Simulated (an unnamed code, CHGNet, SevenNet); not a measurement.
Ladder of methods for the elastic constant C44 of hcp Cd

Reference value: 19.9 GPa (measured, temperature not stated, not corrected to a static lattice; as tabulated in Blaschke (2019), arXiv:1902.02451).

What do CHGNet-r²SCAN, SevenNet-0, SevenNet-l3i5, LDA, PBE, PBEsol, r²SCAN, HSE06 give, and how far is each from the reference?


```tsv
level (code)	value (GPa)	cell (Å³/atom)	difference (%)
CHGNet-r²SCAN (CHGNet)	0.9	21.78	-95
SevenNet-0 (SevenNet)	0.4	22.97	-98
SevenNet-l3i5 (SevenNet)	1.9	23.05	-90
LDA (unnamed code)	18.5	20.06	-7.0
PBE (unnamed code)	8.5	22.89	-57
PBEsol (unnamed code)	15.9	21.02	-20
r²SCAN (unnamed code)	16.6	21.98	-16.6
HSE06 (unnamed code)	14.4	22.59	-28
```

The reference's temperature isn't stated, so close values are not ranked against it. Off by more than 25 % (a bound picked here): CHGNet-r²SCAN (-95 %), SevenNet-0 (-98 %), SevenNet-l3i5 (-90 %), PBE (-57 %), HSE06 (-28 %).

The measured value isn't corrected to a static lattice, so vibrations enter the comparison. A static lattice is as a rule stiffer than a warm one, by over a tenth in soft solids.  HSE06: hybrids on metals are sensitive to the k mesh, and this run used 12×12×6 against 24×24×12 for the other functionals, so part of its miss may come from the mesh. Each level is taken at its own relaxed cell. Cutoffs and k meshes differ between the levels. The unnamed code's density-functional and Hartree–Fock values are scalar-relativistic unless marked +SOC, with PAW data made under PBE.

Machine-learned potentials (CHGNet-r²SCAN, SevenNet-0, SevenNet-l3i5) are trained on DFT data, which may include these solids.

Differences are worked out from the printed values.

The unnamed code is a quantum-chemistry and plane-wave program.
